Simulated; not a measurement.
We consider fcc Pb, described by PBE (PAW).

Numerical settings: plane-wave cutoff 500 eV, 3×3×3 k mesh, Fermi–Dirac smearing 0.1 eV, cell of 256 sites, scalar-relativistic PAW data made under PBE.

### Question
Estimate the vacancy formation energy and vacancy formation energy before relaxation that the calculation returns.

### Answer

- vacancy formation energy = 0.36 eV
- vacancy formation energy before relaxation = 0.42 eV

Measured, for comparison: vacancy formation energy 0.58 eV (no zero-point or thermal correction, monovacancy; as tabulated in Garrity and Choudhary (2023), arXiv:2112.11585). Computed (rounded) less measured: vacancy formation energy -0.22 eV.

Note: energies are extrapolated to zero smearing, and mesh and cell size move such values by some hundredths of an eV or more.

Spin–orbit coupling is not included; it can shift volumes and moduli of such heavy elements.

The computed numbers hold no vibrational or temperature effects.
